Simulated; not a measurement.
# CHAl (singlet): one geometry, many settings at a displaced geometry (v1), part 2 of 2

Gaussian basis; the settings change from run to run. The steps go on from the part before.

## Step 6: BCCD(T) on UHF/aug-cc-pVDZ

in.yaml

```yaml
crystal:
  periodic: [false, false, false]
  atoms:
    - {symbol: Al, position_ang: [-0.000937, 0.037441, 0.625752]}
    - {symbol: C, position_ang: [-0.001771, -0.137291, -1.229078]}
    - {symbol: H, position_ang: [0.046193, 0.633715, -2.104943]}
basis:
  gaussian: {orbitals: aug-cc-pVDZ}
magnetization: {spin_polarized: true, initial_magnetization: 0}
correlation: {method: bccd_t, electrons: valence}
output: {forces: true}
```

Started as:

```bash
> dft run in.yaml --threads 1 --pin off --events-out ev --progress --plain --max-ram 2393MiB
```

Standard output:

```text
Functional definition: HF
  name "HF"
  cite "Fock, Z. Phys. 61, 126 (1930) doi:10.1007/BF01340294"
  parent pbe
  exchange = exact_x
  correlation = 0
598 factors; integrals over basis functions are off by at most 8.1e-4 eV
mean field evaluation 1: about -7618.6185 eV, gradient 2.4e1 eV
mean field evaluation 2: about -7618.6188 eV, gradient 2.4e1 eV
mean field evaluation 4: about -7623.5777 eV, gradient 2.9e0 eV
mean field evaluation 8: about -7624.0809 eV, gradient 2.7e-1 eV
mean field evaluation 16: about -7624.1712 eV, gradient 6.7e-1 eV
mean field evaluation 32: about -7625.0094 eV, gradient 2.1e-1 eV
mean field evaluation 64: about -7624.0809 eV, gradient 2.7e-1 eV
mean field evaluation 96: about -7625.6768 eV, gradient 2.6e-2 eV
mean field evaluation 128: about -7625.6768 eV, gradient 1.6e-2 eV
mean field evaluation 160: about -7625.6895 eV, gradient 2.0e-2 eV
mean field evaluation 192: about -7625.6831 eV, gradient 1.1e-1 eV
mean field evaluation 224: about -7624.8848 eV, gradient 3.6e0 eV
mean field evaluation 256: about -7625.6198 eV, gradient 1.8e0 eV
mean field evaluation 288: about -7624.9965 eV, gradient 1.4e-1 eV
mean field evaluation 320: about -7624.9985 eV, gradient 4.1e-2 eV
mean field evaluation 352: about -7624.2980 eV, gradient 1.9e0 eV
mean field evaluation 384: about -7624.2401 eV, gradient 6.8e-1 eV
mean field evaluation 416: about -7624.3932 eV, gradient 9.5e-2 eV
mean field evaluation 448: about -7609.1813 eV, gradient 1.5e1 eV
mean field evaluation 480: about -7625.6768 eV, gradient 1.9e-3 eV
mean field evaluation 512: about -7621.9273 eV, gradient 2.7e-3 eV
mean field evaluation 544: about -7619.6920 eV, gradient 5.9e0 eV
mean field evaluation 576: about -7622.6043 eV, gradient 2.9e-2 eV
mean field evaluation 608: about -7624.2901 eV, gradient 6.6e-1 eV
mean field evaluation 640: about -7624.3890 eV, gradient 4.2e-1 eV
mean field evaluation 672: about -7625.0121 eV, gradient 1.6e-2 eV
mean field evaluation 704: about -7620.4421 eV, gradient 1.9e0 eV
mean field evaluation 736: about -7619.3074 eV, gradient 2.0e0 eV
mean field evaluation 768: about -7619.2494 eV, gradient 4.1e0 eV
mean field evaluation 800: about -7624.2718 eV, gradient 7.6e-4 eV
mean field evaluation 832: about -7624.7161 eV, gradient 9.4e-2 eV
mean field evaluation 864: about -7619.6622 eV, gradient 3.5e-1 eV
mean field evaluation 896: about -7625.6768 eV, gradient 4.5e-3 eV
mean field evaluation 928: about -7624.3551 eV, gradient 3.5e-1 eV
mean field evaluation 960: about -7624.3502 eV, gradient 4.0e-1 eV
mean field evaluation 992: about -7624.2697 eV, gradient 8.0e-2 eV
mean field evaluation 1024: about -7624.0870 eV, gradient 5.1e-1 eV
mean field evaluation 1056: about -7623.9672 eV, gradient 2.7e0 eV
mean field evaluation 1088: about -7624.7160 eV, gradient 2.5e-3 eV
mean field -7625.68954517 eV, -280.2389219070 hartree, gradient 2.9e-6 eV, S^2 1.218213; 25 other end points of the search recorded, 0 dependent functions left out
determinant -7625.68954517 eV, -280.2389219070 hartree, with singles and doubles -7630.38757371 eV, -280.4115712715 hartree
determinant -7625.67681060 eV, -280.2384539202 hartree, with singles and doubles -7630.39881203 eV, -280.4119842722 hartree
determinant -7625.01210197 eV, -280.2140263287 hartree, with singles and doubles -7629.53391171 eV, -280.3801997715 hartree
determinant -7624.96988544 eV, -280.2124748998 hartree, with singles and doubles -7629.61171082 eV, -280.3830588362 hartree
determinant -7624.71602104 eV, -280.2031455551 hartree, with singles and doubles -7630.09087708 eV, -280.4006678712 hartree
determinant -7624.38376289 eV, -280.1909352932 hartree, with singles and doubles -7629.62895851 eV, -280.3836926769 hartree
determinant -7622.60434817 eV, -280.1255430085 hartree, with singles and doubles -7627.24031435 eV, -280.2959116234 hartree
determinant -7625.68954517 eV, -280.2389219070 hartree, with singles and doubles -7630.41511434 eV, -280.4125833710 hartree
determinant -7625.67681060 eV, -280.2384539202 hartree, with singles and doubles -7630.42182129 eV, -280.4128298467 hartree
determinant -7624.71602104 eV, -280.2031455551 hartree, with singles and doubles -7630.25212058 eV, -280.4065934605 hartree
6 core orbitals not correlated: weight in the atoms' cores, before any rotation towards them, 1.000 or more for the frozen orbitals, at most 0.000 for the correlated occupied ones
reference -7625.67681060 eV, -280.2384539202 hartree; 4, 4 occupied and 49, 49 virtual orbitals, 598 factors
second order -3.60991728 eV of doubles, -0.00000000 eV of singles
cycle   1  -4.74748903 eV  change   -2.5e-3 eV  update   2.0e-2
cycle   2  -4.73775086 eV  change    9.7e-3 eV  update   8.2e-3
cycle   3  -4.72854795 eV  change    9.2e-3 eV  update   5.3e-3
cycle   4  -4.72824027 eV  change    3.1e-4 eV  update   2.8e-3
cycle   5  -4.72981794 eV  change   -1.6e-3 eV  update   1.4e-3
cycle   6  -4.73049147 eV  change   -6.7e-4 eV  update   9.7e-4
cycle   7  -4.73098412 eV  change   -4.9e-4 eV  update   6.5e-4
cycle   8  -4.73118842 eV  change   -2.0e-4 eV  update   4.3e-4
cycle   9  -4.73129459 eV  change   -1.1e-4 eV  update   2.6e-4
cycle  10  -4.73130361 eV  change   -9.0e-6 eV  update   1.5e-4
cycle  11  -4.73126666 eV  change    3.7e-5 eV  update   8.1e-5
cycle  12  -4.73124566 eV  change    2.1e-5 eV  update   4.3e-5
cycle  13  -4.73122487 eV  change    2.1e-5 eV  update   2.9e-5
cycle  14  -4.73120085 eV  change    2.4e-5 eV  update   2.1e-5
cycle  15  -4.73117291 eV  change    2.8e-5 eV  update   1.6e-5
cycle  16  -4.73114661 eV  change    2.6e-5 eV  update   1.0e-5
cycle  17  -4.73113695 eV  change    9.7e-6 eV  update   5.8e-6
cycle  18  -4.73113080 eV  change    6.1e-6 eV  update   3.4e-6
cycle  19  -4.73112745 eV  change    3.4e-6 eV  update   2.1e-6
cycle  20  -4.73112574 eV  change    1.7e-6 eV  update   1.1e-6
cycle  21  -4.73112472 eV  change    1.0e-6 eV  update   6.7e-7
perturbative correction -0.26566804 eV, -0.0097631204 hartree
WARN: the results are in doubt because among natural orbitals full CI differs from the method by +1.114 eV
the calculation of the forces begins
Total energy: -7630.67360337 eV, -280.4220826673 hartree
Atom 0 at    -0.000937     0.037441     0.625752 Å, force    -0.005479     0.069763     1.929852 eV/Å
Atom 1 at    -0.001771    -0.137291    -1.229078 Å, force     0.074598     1.062528    -2.946608 eV/Å
Atom 2 at     0.046193     0.633715    -2.104943 Å, force    -0.069120    -1.132291     1.016756 eV/Å
Dipole moment:     0.003678     0.065458     0.006526 e Å
In doubt: among natural orbitals full CI differs from the method by +1.114 eV
```

Run time: 29 s. Hardware: 1 thread of Arm Neoverse V2, shared host; peak memory 0.34 GiB.

From the report: ⟨S²⟩ of the determinant 1.217 (pure singlet: 0.00); correlation -4.9968 eV; largest double amplitude 0.07. The determinant is far from a pure spin state, so its energy mixes those of several spin states (harmless only where they are near-degenerate, as at dissociation). The program marks this result as in doubt; its last lines say why.

## Step 7: CCSD(T)/cc-pVTZ-DK

in.yaml

```yaml
crystal:
  periodic: [false, false, false]
  atoms:
    - {symbol: Al, position_ang: [-0.000937, 0.037441, 0.625752]}
    - {symbol: C, position_ang: [-0.001771, -0.137291, -1.229078]}
    - {symbol: H, position_ang: [0.046193, 0.633715, -2.104943]}
basis:
  gaussian: {orbitals: cc-pVTZ-DK}
magnetization: {spin_polarized: false}
hamiltonian: {xc: {name: B3LYP}}
correlation: {method: ccsd_t, electrons: outside_noble_gas}
accuracy: high
```

Launched as before.

Standard output:

```text
Functional definition: B3LYP
  name "B3LYP"
  cite "Stephens, Devlin, Chabalowski & Frisch, J. Phys. Chem. 98, 11623 (1994) doi:10.1021/j100096a001"
  cite "Becke, Phys. Rev. A 38, 3098 (1988) doi:10.1103/PhysRevA.38.3098"
  cite "Lee, Yang & Parr, Phys. Rev. B 37, 785 (1988) doi:10.1103/PhysRevB.37.785"
  cite "Vosko, Wilk & Nusair, Can. J. Phys. 58, 1200 (1980) doi:10.1139/p80-159"
  parameter a0 = 0.2
  parameter ax = 0.72
  parameter ac = 0.81
  exchange = (1 - a0 - ax)*slater_x + ax*b88_x + a0*exact_x
  correlation = (1 - ac)*vwn_rpa_c + ac*lyp_c
1193 factors; integrals over basis functions are off by at most 3.0e-9 eV
mean field evaluation 1: about -7635.3531 eV, gradient 8.1e1 eV
mean field evaluation 2: about -7635.3528 eV, gradient 8.1e1 eV
mean field evaluation 4: about -7654.3797 eV, gradient 2.2e1 eV
mean field evaluation 8: about -7658.3429 eV, gradient 8.4e-1 eV
mean field evaluation 16: about -7658.3451 eV, gradient 2.5e-4 eV
mean field evaluation 32: about -7657.9588 eV, gradient 7.4e-5 eV
mean field evaluation 64: about -7657.9517 eV, gradient 8.0e-1 eV
mean field evaluation 96: about -7618.0878 eV, gradient 3.0e1 eV
mean field -7658.34508790 eV, -281.4389909674 hartree, gradient 7.1e-8 eV, S^2 0.000000; 6 other end points of the search recorded, 0 dependent functions left out; unrestricted orbitals would lower it
mean field evaluation 128: about -7636.4177 eV, gradient 1.3e1 eV
unrestricted determinant -7638.41069410 eV, -280.7064155073 hartree, S^2 1.2196
6 core orbitals not correlated: weight in the atoms' cores, before any rotation towards them, 1.000 or more for the frozen orbitals, at most 0.000 for the correlated occupied ones
reference -7636.14127030 eV, -280.6230157209 hartree; 4, 4 occupied and 68, 68 virtual orbitals, 1193 factors
second order -6.20826373 eV of doubles, -0.32941182 eV of singles
cycle   1  -6.19013340 eV  change    3.3e-1 eV  update   1.6e-1
cycle   2  -6.58944507 eV  change   -4.0e-1 eV  update   8.4e-2
cycle   3  -6.73647337 eV  change   -1.5e-1 eV  update   3.2e-2
cycle   4  -6.75374622 eV  change   -1.7e-2 eV  update   1.8e-2
cycle   5  -6.76150624 eV  change   -7.8e-3 eV  update   1.3e-2
cycle   6  -6.76122661 eV  change    2.8e-4 eV  update   7.7e-3
cycle   7  -6.75982276 eV  change    1.4e-3 eV  update   3.4e-3
cycle   8  -6.76121846 eV  change   -1.4e-3 eV  update   1.5e-3
cycle   9  -6.76050080 eV  change    7.2e-4 eV  update   6.9e-4
cycle  10  -6.76055741 eV  change   -5.7e-5 eV  update   2.6e-4
cycle  11  -6.76073044 eV  change   -1.7e-4 eV  update   1.1e-4
cycle  12  -6.76069550 eV  change    3.5e-5 eV  update   4.7e-5
cycle  13  -6.76075005 eV  change   -5.5e-5 eV  update   2.7e-5
cycle  14  -6.76074988 eV  change    1.7e-7 eV  update   1.3e-5
cycle  15  -6.76074549 eV  change    4.4e-6 eV  update   8.4e-6
cycle  16  -6.76075034 eV  change   -4.9e-6 eV  update   5.8e-6
cycle  17  -6.76074904 eV  change    1.3e-6 eV  update   3.6e-6
cycle  18  -6.76074905 eV  change   -5.1e-9 eV  update   1.6e-6
cycle  19  -6.76074891 eV  change    1.4e-7 eV  update   7.0e-7
cycle  20  -6.76074853 eV  change    3.8e-7 eV  update   3.9e-7
cycle  21  -6.76074860 eV  change   -7.1e-8 eV  update   2.0e-7
cycle  22  -6.76074880 eV  change   -1.9e-7 eV  update   1.3e-7
cycle  23  -6.76074895 eV  change   -1.5e-7 eV  update   8.0e-8
cycle  24  -6.76074901 eV  change   -6.8e-8 eV  update   6.6e-8
cycle  25  -6.76074856 eV  change    4.6e-7 eV  update   1.9e-7
cycle  26  -6.76074863 eV  change   -7.1e-8 eV  update   8.7e-8
cycle  27  -6.76074860 eV  change    3.4e-8 eV  update   3.6e-8
cycle  28  -6.76074860 eV  change   2.0e-10 eV  update   1.9e-8
cycle  29  -6.76074860 eV  change   -8.1e-9 eV  update   9.7e-9
cycle  30  -6.76074860 eV  change  -4.6e-10 eV  update   4.6e-9
cycle  31  -6.76074861 eV  change   -4.4e-9 eV  update   1.6e-9
cycle  32  -6.76074861 eV  change  -6.6e-10 eV  update  8.6e-10
cycle  33  -6.76074861 eV  change  -7.3e-10 eV  update  4.3e-10
cycle  34  -6.76074861 eV  change   2.7e-11 eV  update  1.9e-10
perturbative correction -0.51516924 eV, -0.0189321204 hartree
Total energy: -7643.41718815 eV, -280.8904007702 hartree
Relativity: scalar
```

Wall time 13 s (1 thread of Arm Neoverse V2, shared host); peak memory 0.29 GiB.

From the report: correlation -7.2759 eV; T1 0.020; largest double amplitude 0.15. The orbitals are Kohn-Sham ones, so correlation energy and T1 don't compare with those on Hartree-Fock orbitals.

## Step 8: The runs in one table

 † marks a result that the program doubts.

```tsv
level	correlated	functions	energy (eV)	time
BCCD(T) on RHF/6-31G*	outside noble gas	36	-7628.5682	2.4 s
CCSD on RHF/pcseg-2	valence	78	-7630.1058	1.7 s
HF/STO-3G		15	-7530.4648	0.09 s
CCSDT on RHF/cc-pVDZ (relativity set)	outside noble gas	37	-7641.0990	11 s
BCCD(T) on UHF/aug-cc-pVDZ †	valence	59	-7630.6736	29 s
CCSD(T)/cc-pVTZ-DK (on B3LYP orbitals)	outside noble gas	78	-7643.4172	13 s
```

## Step 9: Summary of results

This closing draws on all 2 parts.

```
quantity                               value
    runs                                   6
quickest                   HF/STO-3G, 0.09 s
 slowest  BCCD(T) on UHF/aug-cc-pVDZ †, 29 s
```

Total energies in different bases, with other cores or another treatment of relativity can't be set against each other. BCCD(T) on UHF/aug-cc-pVDZ † took 323 times as long as HF/STO-3G; the jobs differ in more than the method.
